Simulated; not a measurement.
Problem. MgS (rock salt, Fm-3m) is relaxed with HSE06 in a plane-wave PAW code. What lattice parameters of the conventional cell result?

Solution. a = 5.194 Å.

Problem. Is it a metal or does it have a gap at this level?

Solution. A gap of 3.82 eV, indirect.

Measured, for comparison: a (Å) 5.188 [static lattice; 0 K; as given in Tamar Goldzak, Xiao Wang, Hong-Zhou Ye et al., The Journal of Chemical Physics (2022), arXiv:2208.04865] against 5.194. The calculation is for a static lattice.

Symmetry was held in the HSE06 relaxation. An earlier PBEsol relaxation, begun from a tenorite-type cell, had moved the volume by -30 % and ended in rock salt. The hybrid was solved on a coarse mesh, the path and, where they were found, the r²SCAN edge points; its band edges are the extreme levels among these.

Potentials: the later of the program's two PAW sets.
